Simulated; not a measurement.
# SiH₄ (triplet): trial inputs and their diagnosis at distance Si1–H2 = 3.369 Å

3 inputs are run for SiH₄ (triplet) as typed; the log has to tell whether the result can be used and what must change.

The runs use an electronic-structure code, Gaussian basis; the settings change from run to run.

19 further runs of the same task are left out: 12 that didn't finish, 7 set aside as unsound or not needed.

### Step 1. What is computed

The geometry derives from a PBE0/def2-TZVP stationary point (not a proven minimum). One bond is set to the value named and the two fragments are kept rigid.

5 atoms, charge 0, spin multiplicity 3.

Atoms are counted from 1 here; the program's logs count them from 0.

Bond lengths: Si1–H3 1.529 Å, Si1–H4 1.529 Å, Si1–H5 1.529 Å. Angles: H3–Si1–H4 180.0°, H3–Si1–H5 90.0°, H4–Si1–H5 90.0°.

As a file:

```xyz
5
charge 0, multiplicity 3
Si    0.00044   -0.04097   -0.04068
H    -0.02495    2.34949    2.33318
H    -0.01606   -1.11860    1.04431
H     0.01693    1.03667   -1.12567
H     0.01196   -1.12607   -1.11826
```

### Step 2. Attempt 1

Contents of in.yaml:

```yaml
crystal:
  periodic: [false, false, false]
  atoms:
    - {symbol: Si, position_ang: [0.000435, -0.040966, -0.040682]}
    - {symbol: H, position_ang: [-0.024954, 2.349490, 2.333184]}
    - {symbol: H, position_ang: [-0.016062, -1.118598, 1.044305]}
    - {symbol: H, position_ang: [0.016932, 1.036666, -1.125669]}
    - {symbol: H, position_ang: [0.011960, -1.126073, -1.118258]}
basis:
  gaussian: {orbitals: 6-31G}
magnetization: {spin_polarized: false, initial_magnetization: 3}
correlation: {active_space: {ras: {orbitals: [7, 3, 11], electrons: 17, max_holes: 2, max_particles: 2}, fixed_orbitals: true}}
output: {forces: true}
```

Started as:

```console
$ dft run in.yaml --threads 1 --pin off --events-out ev --progress --plain --max-ram 2393MiB
```

Output:

```text
Error: a molecule whose nuclei and cores have a total charge of 18 cannot have a net charge of 0 together with 3 unpaired electrons
```

Run time: 0.03 s. Hardware: 1 thread of Arm Neoverse V1, shared host.

Diagnosis: The run was refused. The number of unpaired electrons doesn't fit the electron count. Fix: make charge and initial_magnetization agree.

### Step 3. Attempt 2

Contents of in.yaml:

```yaml
crystal:
  periodic: [false, false, false]
  atoms:
    - {symbol: Si, position_ang: [0.000435, -0.040966, -0.040682]}
    - {symbol: H, position_ang: [-0.024954, 2.349490, 2.333184]}
    - {symbol: H, position_ang: [-0.016062, -1.118598, 1.044305]}
    - {symbol: H, position_ang: [0.016932, 1.036666, -1.125669]}
    - {symbol: H, position_ang: [0.011960, -1.126073, -1.118258]}
basis:
  gaussian: {orbitals: "6-31++G**", fitting: {mean_field: def2-universal-jkfit}}
magnetization: {spin_polarized: false, initial_magnetization: 2}
correlation: {active_space: {window: {electrons: 2, orbitals: 1}}}
accuracy: high
scf: {lower_state_search: off}
```

The command is unchanged.

Output:

```text
Functional definition: HF
  name "HF"
  cite "Fock, Z. Phys. 61, 126 (1930) doi:10.1007/BF01340294"
  parent pbe
  exchange = exact_x
  correlation = 0
these checks for a lower state are left out or cut short: stability, starts, cluster_reference, orbital_swaps, neighbouring_geometries, increment
200 factors; integrals over basis functions are off by at most 4.6e-1 eV
mean field evaluation 1: about -7918.1402 eV, gradient 1.0e1 eV
mean field evaluation 2: about -7919.1994 eV, gradient 3.1e0 eV
mean field evaluation 4: about -7919.2862 eV, gradient 4.3e-1 eV
mean field -7919.28857006 eV, -291.0284870631 hartree, gradient 1.6e-8 eV, S^2 2.000000; 0 other end points of the search recorded, 0 dependent functions left out
reference -7919.28857006 eV, -291.0284870631 hartree; 10, 8 occupied and 37, 39 virtual orbitals, 200 factors
Error: 2 electrons in 1 orbitals form no window around the highest filled level of the reference
```

Wall time 0.09 s (1 thread of Arm Neoverse V1, shared host).

What is wrong: The run stopped with an error. The active window can't be built from these electrons and orbitals. To mend it, choose counts that fit the spin, the electrons and the basis.

### Step 4. Attempt 3

Contents of in.yaml:

```yaml
crystal:
  periodic: [false, false, false]
  atoms:
    - {symbol: Si, position_ang: [0.000435, -0.040966, -0.040682]}
    - {symbol: H, position_ang: [-0.024954, 2.349490, 2.333184]}
    - {symbol: H, position_ang: [-0.016062, -1.118598, 1.044305]}
    - {symbol: H, position_ang: [0.016932, 1.036666, -1.125669]}
    - {symbol: H, position_ang: [0.011960, -1.126073, -1.118258]}
basis:
  gaussian: {orbitals: "6-31G*"}
magnetization: {spin_polarized: false, initial_magnetization: 2}
correlation: {method: sc_nevpt2, electrons: outside_noble_gas, active_space: {window: {electrons: 4, orbitals: 4}, places: [1, 2]}}
```

The command is unchanged.

Output:

```text
Error: invalid value for `correlation.active_space`: name one of window, places and ras
```

Wall time 0.03 s (1 thread of Arm Neoverse V1, shared host).

What is wrong: The run was refused. The active space is defined twice. Cure: keep one definition.

### Step 5. Summary

```tsv
attempt	level	ended	cause	time
1	CISD/6-31G	refused	the number of unpaired electrons doesn't fit the electron count	0.03 s
2	CASSCF(2,1)/6-31++G**	stopped by an error	the active window can't be built from these electrons and orbitals	0.09 s
3	NEVPT2(4,4)/6-31G*	refused	the active space is defined twice	0.03 s
```

2 refused, 1 stopped by an error.
